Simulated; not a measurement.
# AlNH (doublet): PBE0, B3LYP, r2SCANh over a scan of the scale of all distances, 6-31G

Aim: run AlNH (doublet) with these functionals over a scan of the scale of all distances, and hold them against the top wave-function level at the same points.

Method: 6-31G, all electrons in the functionals; program: unnamed code, Gaussian basis.

Plan: PBE0, B3LYP, r2SCANh, at 0.863; 1.000; 1.108; 1.283; 1.515; 1.757; 1.992; 2.443.

16 further runs of the same task are left out: 1 for a known fault of the program, 11 that didn't finish, 4 set aside as unsound or not needed.

## Step 1: The system

The geometry derives from a PBE0/def2-TZVP stationary point (not a proven minimum). All distances are scaled together.

3 atoms, charge 0, spin multiplicity 2.

Atoms are counted from 1 here; the program's logs count them from 0.

Bond lengths: Al1–N2 1.733 Å, Al1–H3 1.580 Å. Angles: N2–Al1–H3 180.0°.

No dispersion term is added. B3LYP takes the VWN-RPA correlation.

The geometry shown and the zero of energy belong to the point 1.000. The yardstick, FCI, and other wave-function levels (R restricted, U unrestricted, valence and pair active spaces) come from earlier runs.

## Step 2: PBE0, 0.863

Input file in.yaml:

```yaml
crystal:
  periodic: [false, false, false]
  atoms:
    - {symbol: Al, position_ang: [0.000000, 0.000000, 0.043869]}
    - {symbol: N, position_ang: [0.000000, 0.000000, -1.451360]}
    - {symbol: H, position_ang: [0.000000, 0.000000, 1.407491]}
basis:
  gaussian: {orbitals: 6-31G}
magnetization: {spin_polarized: true, initial_magnetization: 1}
hamiltonian: {xc: {name: PBE0}}
output: {forces: true, orbitals: {seedname: orbitals}}
```

Command:

```sh
$ dft run in.yaml --threads 1 --pin off --events-out ev --progress --plain --max-ram 2393MiB
```

Standard output:

```text
Functional definition: PBE0
  name "PBE0"
  cite "Adamo & Barone, J. Chem. Phys. 110, 6158 (1999) doi:10.1063/1.478522"
  cite "Perdew, Burke & Ernzerhof, Phys. Rev. Lett. 77, 3865 (1996) doi:10.1103/PhysRevLett.77.3865"
  parent pbe
  parameter a = 0.25
  parameter kappa = 0.804
  parameter beta = 0.06672455060314922
  exchange = (1 - a)*pbe_x(kappa = kappa, mu = beta*pi^2/3) + a*exact_x
  correlation = pbe_c(beta = beta)
305 factors; integrals over basis functions are off by at most 9.8e-5 eV
mean field evaluation 1: about -8083.1795 eV, gradient 3.7e1 eV
mean field evaluation 2: about -8015.0065 eV, gradient 9.0e1 eV
mean field evaluation 4: about -8090.5558 eV, gradient 1.2e0 eV
mean field evaluation 8: about -8090.5907 eV, gradient 2.9e-2 eV
mean field evaluation 16: about -8090.5908 eV, gradient 8.1e-5 eV
mean field evaluation 32: about -8090.8105 eV, gradient 4.5e-5 eV
mean field -8090.81048417 eV, -297.3318011450 hartree, gradient 1.6e-7 eV, S^2 0.780593; 2 other end points of the search recorded, 0 dependent functions left out
the calculation of the forces begins
reference -8090.81051159 eV, -297.3318021527 hartree; 11, 10 occupied and 13, 14 virtual orbitals, 305 factors
Total energy: -8090.81051159 eV, -297.3318021527 hartree
Atom 0 at     0.000000     0.000000     0.043869 Å, force     0.000000    -0.000000     5.144412 eV/Å
Atom 1 at     0.000000     0.000000    -1.451360 Å, force    -0.000000     0.000000    -9.624984 eV/Å
Atom 2 at     0.000000     0.000000     1.407491 Å, force    -0.000000     0.000000     4.480573 eV/Å
Dipole moment:     0.000000    -0.000000     0.627286 e Å
```

Wall time 2.8 s (1 thread of Arm Neoverse V1, shared host).

From the report: ⟨S²⟩ of the determinant 0.781 (pure doublet: 0.75).

## Step 3: PBE0, 1.000

Input file in.yaml:

```yaml
crystal:
  periodic: [false, false, false]
  atoms:
    - {symbol: Al, position_ang: [0.000000, 0.000000, 0.050833]}
    - {symbol: N, position_ang: [0.000000, 0.000000, -1.681761]}
    - {symbol: H, position_ang: [0.000000, 0.000000, 1.630928]}
basis:
  gaussian: {orbitals: 6-31G}
magnetization: {spin_polarized: true, initial_magnetization: 1}
hamiltonian: {xc: {name: PBE0}}
output: {forces: true, orbitals: {seedname: orbitals}}
```

Launched as before.

Standard output (excerpt; [...] marks lines left out):

```text
Functional definition: PBE0
  name "PBE0"
  cite "Adamo & Barone, J. Chem. Phys. 110, 6158 (1999) doi:10.1063/1.478522"
  cite "Perdew, Burke & Ernzerhof, Phys. Rev. Lett. 77, 3865 (1996) doi:10.1103/PhysRevLett.77.3865"
  parent pbe
[...]
302 factors; integrals over basis functions are off by at most 1.2e-4 eV
[...]
mean field -8092.82965753 eV, -297.4060043972 hartree, gradient 7.3e-6 eV, S^2 0.777987; 3 other end points of the search recorded, 0 dependent functions left out
[...]
reference -8092.82968517 eV, -297.4060054132 hartree; 11, 10 occupied and 13, 14 virtual orbitals, 302 factors
Total energy: -8092.82968517 eV, -297.4060054132 hartree
Atom 0 at     0.000000     0.000000     0.050833 Å, force     0.000000    -0.000000     1.637152 eV/Å
Atom 1 at     0.000000     0.000000    -1.681761 Å, force    -0.000000     0.000000    -1.838950 eV/Å
Atom 2 at     0.000000     0.000000     1.630928 Å, force    -0.000000     0.000000     0.201798 eV/Å
Dipole moment:    -0.000000     0.000000     0.779007 e Å
```

Run time: 1.2 s. Hardware: 1 thread of Arm Neoverse V1, shared host.

From the report: ⟨S²⟩ of the determinant 0.778 (pure doublet: 0.75).

The fields below are evaluated on a grid from the run's orbitals.

Frontier orbitals at PBE0/6-31G (alpha spin), with the share of their density that lies nearest to each atom:

| orbital | energy (eV) | lies on |
| --- | --- | --- |
| HOMO-1 | -7.94 | N2 70 %; Al1 19 %; H3 11 % |
| HOMO | -7.02 | N2 81 %; Al1 17 % |
| LUMO | -1.33 | Al1 48 %; N2 28 %; H3 25 % |

ELF in a plane through or near 3 of the atoms.

Ten even steps from '0' (0.00) to '9' (1.00):
```
0000000000000000000000000000
0000000000000000000000000000
0000000000000000000000000000
0000000000001001123310000000
0000001110011111245542000000
0000123322233212478987400000
0000245554443101599999830000
0001467776651000399999970000
0001578845741673199999991000
0002689622733776099999991000
0002689642733677099999991000
0001578834742673199999991000
0001467776651110399999970000
0000245554443111599999830000
0000123322233212478987300000
0000001110011111245542000000
0000000000001001123320000000
0000000000000000000000000000
0000000000000000000000000000
0000000000000000000000000000
```
The map spans 8.6 Å across and 5.2 Å up, centred on the molecule. Atoms in the plane (x, y in Å): Al1 (0.1, 0.0), N2 (-1.7, 0.0), H3 (1.6, 0.0).

log10 of the density (e/Å³) in the same plane.

Values, 10 rows by 14 columns:
```
-4.0 -4.0 -4.0 -4.0 -3.6 -3.5 -3.2 -3.2 -3.2 -3.5 -3.8 -4.0 -4.0 -4.0
-4.0 -4.0 -3.3 -2.7 -2.4 -2.3 -2.3 -2.2 -2.3 -2.5 -2.9 -3.4 -4.0 -4.0
-4.0 -3.8 -2.5 -1.9 -1.6 -1.6 -1.6 -1.6 -1.6 -1.8 -2.2 -2.7 -3.7 -4.0
-4.0 -3.0 -1.6 -0.9 -0.6 -0.7 -0.9 -0.9 -0.9 -1.0 -1.3 -2.0 -3.1 -4.0
-4.0 -2.5 -1.1 -0.1  0.5  0.1  0.1  0.9 -0.4 -0.2 -0.6 -1.5 -2.7 -3.9
-4.0 -2.5 -1.0  0.1  1.3  0.3  0.6  1.6 -0.3  0.1 -0.3 -1.4 -2.7 -3.9
-4.0 -2.7 -1.3 -0.4  0.0 -0.2 -0.5 -0.3 -0.7 -0.6 -0.9 -1.7 -2.9 -4.0
-4.0 -3.3 -2.0 -1.4 -1.1 -1.1 -1.2 -1.2 -1.2 -1.4 -1.7 -2.3 -3.4 -4.0
-4.0 -4.0 -2.7 -2.1 -1.9 -1.8 -1.8 -1.8 -1.8 -2.0 -2.4 -2.9 -3.9 -4.0
-4.0 -4.0 -3.9 -3.3 -3.0 -2.9 -2.8 -2.7 -2.7 -3.0 -3.4 -3.9 -4.0 -4.0
```
The map spans 8.6 Å across and 5.2 Å up, centred on the molecule. Atoms in the plane (x, y in Å): Al1 (0.1, 0.0), N2 (-1.7, 0.0), H3 (1.6, 0.0).

On the surface of density 0.002 e/bohr³ the electrostatic potential runs from -2.31 V near N2 to 3.11 V near Al1.

The spin density lies nearest to N2 85 %; Al1 12 % (both signs).

## Step 4: PBE0, 1.108

Input file in.yaml:

```yaml
crystal:
  periodic: [false, false, false]
  atoms:
    - {symbol: Al, position_ang: [0.000000, 0.000000, 0.056323]}
    - {symbol: N, position_ang: [0.000000, 0.000000, -1.863391]}
    - {symbol: H, position_ang: [0.000000, 0.000000, 1.807068]}
basis:
  gaussian: {orbitals: 6-31G}
magnetization: {spin_polarized: true, initial_magnetization: 1}
hamiltonian: {xc: {name: PBE0}}
output: {orbitals: {seedname: orbitals}}
```

Same command.

Standard output:

```text
Functional definition: PBE0
  name "PBE0"
  cite "Adamo & Barone, J. Chem. Phys. 110, 6158 (1999) doi:10.1063/1.478522"
  cite "Perdew, Burke & Ernzerhof, Phys. Rev. Lett. 77, 3865 (1996) doi:10.1103/PhysRevLett.77.3865"
  parent pbe
  parameter a = 0.25
  parameter kappa = 0.804
  parameter beta = 0.06672455060314922
  exchange = (1 - a)*pbe_x(kappa = kappa, mu = beta*pi^2/3) + a*exact_x
  correlation = pbe_c(beta = beta)
302 factors; integrals over basis functions are off by at most 1.2e-4 eV
mean field evaluation 1: about -8085.0718 eV, gradient 3.4e1 eV
mean field evaluation 2: about -8001.5389 eV, gradient 8.5e1 eV
mean field evaluation 4: about -8092.5277 eV, gradient 2.3e0 eV
mean field evaluation 8: about -8092.6195 eV, gradient 4.8e-1 eV
mean field evaluation 16: about -8092.6358 eV, gradient 2.7e-4 eV
mean field -8092.63582798 eV, -297.3988812925 hartree, gradient 5.1e-5 eV, S^2 0.871204; 3 other end points of the search recorded, 0 dependent functions left out
reference -8092.63585507 eV, -297.3988822884 hartree; 11, 10 occupied and 13, 14 virtual orbitals, 302 factors
Total energy: -8092.63585507 eV, -297.3988822884 hartree
```

It took 1 s on 1 thread of Arm Neoverse V1, shared host.

From the report: ⟨S²⟩ of the determinant 0.871 (pure doublet: 0.75).

From 1.000: +18.7 kJ/mol.

## Step 5: PBE0, 1.283

Input file in.yaml:

```yaml
crystal:
  periodic: [false, false, false]
  atoms:
    - {symbol: Al, position_ang: [0.000000, 0.000000, 0.065219]}
    - {symbol: N, position_ang: [0.000000, 0.000000, -2.157699]}
    - {symbol: H, position_ang: [0.000000, 0.000000, 2.092481]}
basis:
  gaussian: {orbitals: 6-31G}
magnetization: {spin_polarized: true, initial_magnetization: 1}
hamiltonian: {xc: {name: PBE0}}
output: {orbitals: {seedname: orbitals}}
```

Same command.

Standard output (excerpt; [...] marks lines left out):

```text
Functional definition: PBE0
  name "PBE0"
  cite "Adamo & Barone, J. Chem. Phys. 110, 6158 (1999) doi:10.1063/1.478522"
  cite "Perdew, Burke & Ernzerhof, Phys. Rev. Lett. 77, 3865 (1996) doi:10.1103/PhysRevLett.77.3865"
  parent pbe
[...]
302 factors; integrals over basis functions are off by at most 1.3e-4 eV
[...]
mean field -8091.25989238 eV, -297.3483165921 hartree, gradient 9.8e-6 eV, S^2 1.356544; 10 other end points of the search recorded, 0 dependent functions left out
reference -8091.25991931 eV, -297.3483175816 hartree; 11, 10 occupied and 13, 14 virtual orbitals, 302 factors
Total energy: -8091.25991931 eV, -297.3483175816 hartree
```

Run time: 4 s. Hardware: 1 thread of Arm Neoverse V1, shared host.

From the report: ⟨S²⟩ of the determinant 1.357 (pure doublet: 0.75). The determinant is far from a pure spin state, so its energy mixes those of several spin states (harmless only where they are near-degenerate, as at dissociation).

From 1.000: +151.5 kJ/mol.

## Step 6: PBE0, 1.515

Input file in.yaml:

```yaml
crystal:
  periodic: [false, false, false]
  atoms:
    - {symbol: Al, position_ang: [0.000000, 0.000000, 0.077012]}
    - {symbol: N, position_ang: [0.000000, 0.000000, -2.547868]}
    - {symbol: H, position_ang: [0.000000, 0.000000, 2.470856]}
basis:
  gaussian: {orbitals: 6-31G}
magnetization: {spin_polarized: true, initial_magnetization: 1}
hamiltonian: {xc: {name: PBE0}}
output: {orbitals: {seedname: orbitals}}
```

Same command.

Standard output (excerpt; [...] marks lines left out):

```text
Functional definition: PBE0
  name "PBE0"
  cite "Adamo & Barone, J. Chem. Phys. 110, 6158 (1999) doi:10.1063/1.478522"
  cite "Perdew, Burke & Ernzerhof, Phys. Rev. Lett. 77, 3865 (1996) doi:10.1103/PhysRevLett.77.3865"
  parent pbe
[...]
302 factors; integrals over basis functions are off by at most 1.6e-4 eV
[...]
mean field -8089.92576721 eV, -297.2992883962 hartree, gradient 1.8e-6 eV, S^2 1.786417; 4 other end points of the search recorded, 0 dependent functions left out
reference -8089.92579394 eV, -297.2992893788 hartree; 11, 10 occupied and 13, 14 virtual orbitals, 302 factors
Total energy: -8089.92579394 eV, -297.2992893788 hartree
```

It took 3 s on 1 thread of Arm Neoverse V1, shared host.

From the report: ⟨S²⟩ of the determinant 1.786 (pure doublet: 0.75). The determinant is far from a pure spin state, so its energy mixes those of several spin states (harmless only where they are near-degenerate, as at dissociation).

From 1.000: +280.2 kJ/mol.

## Step 7: PBE0, 1.757

Input file in.yaml:

```yaml
crystal:
  periodic: [false, false, false]
  atoms:
    - {symbol: Al, position_ang: [0.000000, 0.000000, 0.089314]}
    - {symbol: N, position_ang: [0.000000, 0.000000, -2.954854]}
    - {symbol: H, position_ang: [0.000000, 0.000000, 2.865540]}
basis:
  gaussian: {orbitals: 6-31G}
magnetization: {spin_polarized: true, initial_magnetization: 1}
hamiltonian: {xc: {name: PBE0}}
output: {forces: true, orbitals: {seedname: orbitals}}
```

Same command.

Standard output (excerpt; [...] marks lines left out):

```text
Functional definition: PBE0
  name "PBE0"
  cite "Adamo & Barone, J. Chem. Phys. 110, 6158 (1999) doi:10.1063/1.478522"
  cite "Perdew, Burke & Ernzerhof, Phys. Rev. Lett. 77, 3865 (1996) doi:10.1103/PhysRevLett.77.3865"
  parent pbe
[...]
302 factors; integrals over basis functions are off by at most 2.0e-4 eV
[...]
mean field -8089.05196398 eV, -297.2671767201 hartree, gradient 9.4e-7 eV, S^2 2.434910; 12 other end points of the search recorded, 0 dependent functions left out
[...]
reference -8089.05199143 eV, -297.2671777288 hartree; 11, 10 occupied and 13, 14 virtual orbitals, 302 factors
WARN: the results are in doubt because the forces break the atoms' symmetry
Total energy: -8089.05199143 eV, -297.2671777288 hartree
Atom 0 at     0.000000     0.000000     0.089314 Å, force    -0.268683    -0.000000    -0.706537 eV/Å
Atom 1 at     0.000000     0.000000    -2.954854 Å, force     0.128157     0.000000     0.779728 eV/Å
Atom 2 at     0.000000     0.000000     2.865540 Å, force     0.140526     0.000000    -0.073191 eV/Å
Dipole moment:     0.038808     0.000000     0.473550 e Å
In doubt: the forces break the atoms' symmetry
```

Run time: 5 s. Hardware: 1 thread of Arm Neoverse V1, shared host.

From the report: ⟨S²⟩ of the determinant 2.435 (pure doublet: 0.75). The determinant is far from a pure spin state, so its energy mixes those of several spin states (harmless only where they are near-degenerate, as at dissociation). The program marks this result as in doubt; its last lines say why.

From 1.000: +364.5 kJ/mol.

## Step 8: PBE0, 1.992

Input file in.yaml:

```yaml
crystal:
  periodic: [false, false, false]
  atoms:
    - {symbol: Al, position_ang: [0.000000, 0.000000, 0.101259]}
    - {symbol: N, position_ang: [0.000000, 0.000000, -3.350068]}
    - {symbol: H, position_ang: [0.000000, 0.000000, 3.248809]}
basis:
  gaussian: {orbitals: 6-31G}
magnetization: {spin_polarized: true, initial_magnetization: 1}
hamiltonian: {xc: {name: PBE0}}
output: {forces: true, orbitals: {seedname: orbitals}}
```

Launched as before.

Standard output (excerpt; [...] marks lines left out):

```text
Functional definition: PBE0
  name "PBE0"
  cite "Adamo & Barone, J. Chem. Phys. 110, 6158 (1999) doi:10.1063/1.478522"
  cite "Perdew, Burke & Ernzerhof, Phys. Rev. Lett. 77, 3865 (1996) doi:10.1103/PhysRevLett.77.3865"
  parent pbe
[...]
302 factors; integrals over basis functions are off by at most 2.8e-4 eV
[...]
mean field -8088.83881851 eV, -297.2593437685 hartree, gradient 3.0e-6 eV, S^2 2.558365; 14 other end points of the search recorded, 0 dependent functions left out
[...]
reference -8088.83884749 eV, -297.2593448333 hartree; 11, 10 occupied and 13, 14 virtual orbitals, 302 factors
WARN: the results are in doubt because the forces break the atoms' symmetry
Total energy: -8088.83884749 eV, -297.2593448333 hartree
Atom 0 at     0.000000     0.000000     0.101259 Å, force    -0.141337    -0.000000    -0.471883 eV/Å
Atom 1 at     0.000000     0.000000    -3.350068 Å, force     0.067415     0.000000     0.387319 eV/Å
Atom 2 at     0.000000     0.000000     3.248809 Å, force     0.073922     0.000000     0.084563 eV/Å
Dipole moment:     0.000034     0.000000     0.422896 e Å
In doubt: the forces break the atoms' symmetry
```

It took 4.1 s on 1 thread of Arm Neoverse V1, shared host.

From the report: ⟨S²⟩ of the determinant 2.558 (pure doublet: 0.75). The determinant is far from a pure spin state, so its energy mixes those of several spin states (harmless only where they are near-degenerate, as at dissociation). Mind the lines of doubt at the end of the log.

From 1.000: +385.1 kJ/mol.

## Step 9: PBE0, 2.443

Input file in.yaml:

```yaml
crystal:
  periodic: [false, false, false]
  atoms:
    - {symbol: Al, position_ang: [0.000000, 0.000000, 0.124185]}
    - {symbol: N, position_ang: [0.000000, 0.000000, -4.108542]}
    - {symbol: H, position_ang: [0.000000, 0.000000, 3.984357]}
basis:
  gaussian: {orbitals: 6-31G}
magnetization: {spin_polarized: true, initial_magnetization: 1}
hamiltonian: {xc: {name: PBE0}}
output: {orbitals: {seedname: orbitals}}
```

The command is unchanged.

Standard output (excerpt; [...] marks lines left out):

```text
Functional definition: PBE0
  name "PBE0"
  cite "Adamo & Barone, J. Chem. Phys. 110, 6158 (1999) doi:10.1063/1.478522"
  cite "Perdew, Burke & Ernzerhof, Phys. Rev. Lett. 77, 3865 (1996) doi:10.1103/PhysRevLett.77.3865"
  parent pbe
[...]
303 factors; integrals over basis functions are off by at most 2.5e-4 eV
[...]
mean field -8088.71058722 eV, -297.2546313554 hartree, gradient 8.6e-6 eV, S^2 2.677974; 11 other end points of the search recorded, 0 dependent functions left out
reference -8088.71061779 eV, -297.2546324790 hartree; 11, 10 occupied and 13, 14 virtual orbitals, 303 factors
Total energy: -8088.71061779 eV, -297.2546324790 hartree
```

Wall time 5.5 s (1 thread of Arm Neoverse V1, shared host).

From the report: ⟨S²⟩ of the determinant 2.678 (pure doublet: 0.75). The determinant is far from a pure spin state, so its energy mixes those of several spin states (harmless only where they are near-degenerate, as at dissociation).

From 1.000: +397.4 kJ/mol.

## Step 10: B3LYP, 0.863

Input file in.yaml:

```yaml
crystal:
  periodic: [false, false, false]
  atoms:
    - {symbol: Al, position_ang: [0.000000, 0.000000, 0.043869]}
    - {symbol: N, position_ang: [0.000000, 0.000000, -1.451360]}
    - {symbol: H, position_ang: [0.000000, 0.000000, 1.407491]}
basis:
  gaussian: {orbitals: 6-31G}
magnetization: {spin_polarized: true, initial_magnetization: 1}
hamiltonian: {xc: {name: B3LYP}}
```

Launched as before.

Standard output (excerpt; [...] marks lines left out):

```text
Functional definition: B3LYP
  name "B3LYP"
  cite "Stephens, Devlin, Chabalowski & Frisch, J. Phys. Chem. 98, 11623 (1994) doi:10.1021/j100096a001"
  cite "Becke, Phys. Rev. A 38, 3098 (1988) doi:10.1103/PhysRevA.38.3098"
  cite "Lee, Yang & Parr, Phys. Rev. B 37, 785 (1988) doi:10.1103/PhysRevB.37.785"
  cite "Vosko, Wilk & Nusair, Can. J. Phys. 58, 1200 (1980) doi:10.1139/p80-159"
[...]
305 factors; integrals over basis functions are off by at most 9.8e-5 eV
[...]
mean field -8096.42739012 eV, -297.5382186313 hartree, gradient 1.6e-6 eV, S^2 0.771929; 2 other end points of the search recorded, 0 dependent functions left out
reference -8096.42758373 eV, -297.5382257465 hartree; 11, 10 occupied and 13, 14 virtual orbitals, 305 factors
Total energy: -8096.42758373 eV, -297.5382257465 hartree
```

It took 2.2 s on 1 thread of Arm Neoverse V1, shared host.

From the report: ⟨S²⟩ of the determinant 0.772 (pure doublet: 0.75).

## Step 11: B3LYP, 1.000

Input file in.yaml:

```yaml
crystal:
  periodic: [false, false, false]
  atoms:
    - {symbol: Al, position_ang: [0.000000, 0.000000, 0.050833]}
    - {symbol: N, position_ang: [0.000000, 0.000000, -1.681761]}
    - {symbol: H, position_ang: [0.000000, 0.000000, 1.630928]}
basis:
  gaussian: {orbitals: 6-31G}
magnetization: {spin_polarized: true, initial_magnetization: 1}
hamiltonian: {xc: {name: B3LYP}}
```

Same command.

Standard output (excerpt; [...] marks lines left out):

```text
Functional definition: B3LYP
  name "B3LYP"
  cite "Stephens, Devlin, Chabalowski & Frisch, J. Phys. Chem. 98, 11623 (1994) doi:10.1021/j100096a001"
  cite "Becke, Phys. Rev. A 38, 3098 (1988) doi:10.1103/PhysRevA.38.3098"
  cite "Lee, Yang & Parr, Phys. Rev. B 37, 785 (1988) doi:10.1103/PhysRevB.37.785"
  cite "Vosko, Wilk & Nusair, Can. J. Phys. 58, 1200 (1980) doi:10.1139/p80-159"
[...]
302 factors; integrals over basis functions are off by at most 1.2e-4 eV
[...]
mean field -8098.45938313 eV, -297.6128929972 hartree, gradient 6.6e-5 eV, S^2 0.770101; 2 other end points of the search recorded, 0 dependent functions left out
reference -8098.45958289 eV, -297.6129003383 hartree; 11, 10 occupied and 13, 14 virtual orbitals, 302 factors
Total energy: -8098.45958289 eV, -297.6129003383 hartree
```

Wall time 0.96 s (1 thread of Arm Neoverse V1, shared host).

From the report: ⟨S²⟩ of the determinant 0.770 (pure doublet: 0.75).

## Step 12: B3LYP, 1.108

Input file in.yaml:

```yaml
crystal:
  periodic: [false, false, false]
  atoms:
    - {symbol: Al, position_ang: [0.000000, 0.000000, 0.056323]}
    - {symbol: N, position_ang: [0.000000, 0.000000, -1.863391]}
    - {symbol: H, position_ang: [0.000000, 0.000000, 1.807068]}
basis:
  gaussian: {orbitals: 6-31G}
magnetization: {spin_polarized: true, initial_magnetization: 1}
hamiltonian: {xc: {name: B3LYP}}
```

Launched as before.

Standard output (excerpt; [...] marks lines left out):

```text
Functional definition: B3LYP
  name "B3LYP"
  cite "Stephens, Devlin, Chabalowski & Frisch, J. Phys. Chem. 98, 11623 (1994) doi:10.1021/j100096a001"
  cite "Becke, Phys. Rev. A 38, 3098 (1988) doi:10.1103/PhysRevA.38.3098"
  cite "Lee, Yang & Parr, Phys. Rev. B 37, 785 (1988) doi:10.1103/PhysRevB.37.785"
  cite "Vosko, Wilk & Nusair, Can. J. Phys. 58, 1200 (1980) doi:10.1139/p80-159"
[...]
302 factors; integrals over basis functions are off by at most 1.2e-4 eV
[...]
mean field -8098.26284142 eV, -297.6056702225 hartree, gradient 1.4e-5 eV, S^2 0.820627; 3 other end points of the search recorded, 0 dependent functions left out
reference -8098.26304191 eV, -297.6056775903 hartree; 11, 10 occupied and 13, 14 virtual orbitals, 302 factors
Total energy: -8098.26304191 eV, -297.6056775903 hartree
```

Wall time 1.1 s (1 thread of Arm Neoverse V1, shared host).

From the report: ⟨S²⟩ of the determinant 0.821 (pure doublet: 0.75).

From 1.000: +19.0 kJ/mol.

(Continued in part 2 of 2.)
